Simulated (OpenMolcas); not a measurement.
# HF/ANO-XS-VDZP (DKH2, Cholesky decomposition) run of CS (carbon monosulfide)

We compute a single-point energy of CS (carbon monosulfide). 

The calculation is run with OpenMolcas 26.06.

### Step 1. Starting point

The species is CS (2 atoms), meant as a singlet with charge 0. SMILES: `[C-]#[S+]`. The bond length is the measured one.

Bond lengths: C1–S2 1.535 Å.

### Step 2. The energy at HF/ANO-XS-VDZP (DKH2, Cholesky decomposition)

Input file input.xyz:

```xyz
2

C      0.000000     0.000000     0.000000
S      0.000000     0.000000     1.534941
```

Input file job.input:

```
* CS Hartree-Fock
>>> EXPORT MOLCAS_PRINT=2
&GATEWAY
Coord=input.xyz
Basis=ANO-XS-VDZP
Group=NoSym
&SEWARD
Medium
Relativistic=R02E00
&SCF
PrOrbitals=1 1
```

On the command line:

```sh
$ export MOLCAS_MEM=1860
$ pymolcas job.input > job.log
```

**Question.** What will come out? Wanted: total energy; dipole moment; HOMO energy; LUMO energy; HOMO–LUMO gap.

Answer, from the run:

At HF/ANO-XS-VDZP (DKH2, Cholesky decomposition):

```
     quantity          value
 total energy  -436.40170 Eh
dipole moment         1.47 D
  HOMO energy      -12.52 eV
  LUMO energy        1.97 eV
HOMO–LUMO gap       14.48 eV
```

Experiment gives 1.98 D for the dipole moment (NIST CCCBDB), so the computed value is 0.51 D (26 %) too low.

**Sources of the measured values.**

From NIST CCCBDB, for the gas: dipole moment 1.98 D.

Cost: the OpenMolcas run behind this (2 atoms in its input) took 1.4 s of wall time on one thread of Arm Neoverse V2. The host was shared with other jobs, which can slow a run.
